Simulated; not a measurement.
BN in space group P6_3/mmc (No. 194; B on 2c, N on 2d), r²SCAN+D4 in a plane-wave PAW code, all energies at zero smearing, with the estimated change up to a 700 eV cutoff added, with one set of potentials and settings (totals compare only within such a set). Cell of 4 atoms (2 B, 2 N): -1088.529 eV.

```
element             reference phase  E (eV/atom)
-------  --------------------------  -----------
B        R-3m, 12 atoms in the cell    -156.6448
N         Pa-3, 8 atoms in the cell    -384.8553
```

Formation energy per atom, worked out: (-1088.529 − 2×(-156.6448) − 2×(-384.8553))/4 = -1.382 eV/atom (-133 kJ per mol of atoms), at 0 K, without zero-point energy or fitted corrections.

Measured, for comparison: ΔH_f (eV/atom) -1.30 [room temperature; 298 K; as given in Rico Friedrich, Stefano Curtarolo, The Journal of Chemical Physics (2024), arXiv:2310.18187] against -1.38. The calculation is for a static lattice.

The r²SCAN+D4 relaxation kept the symmetry of its start. The references are the lowest solids computed at this level, not always the standard phases (solids in place of the gases).

Potentials: the later of the program's two PAW sets.
